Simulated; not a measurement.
Te (trigonal Se type, P3_121) is relaxed with plane-wave PAW PBE+D3(BJ). What lattice parameters of the conventional cell result?

a = 4.314 Å, c = 5.973 Å.

Give the free coordinates with the occupied sites.

In one choice of origin and axes:

| atom | site | symmetry | x | y | z |
|---|---|---|---|---|---|
| Te | 3a | .2. | 0.7151 | 0.7151 | 0.0000 |

Is it a metal or does it have a gap at this level?

No gap at this level.

Measured, for comparison: gap (eV) 0.33 [compiled measured gap; temperature not stated; as given in Manish Kothakonda, Aaron D. Kaplan, Eric B. Isaacs et al., ACS Materials Au (2022), arXiv:2208.02841] against 0.00 (no spin–orbit coupling). The calculation is for a static lattice.

Symmetry was held in the PBE+D3(BJ) relaxation. Spin–orbit coupling is left out wherever it is not named.

Potentials: the later of the program's two PAW sets.
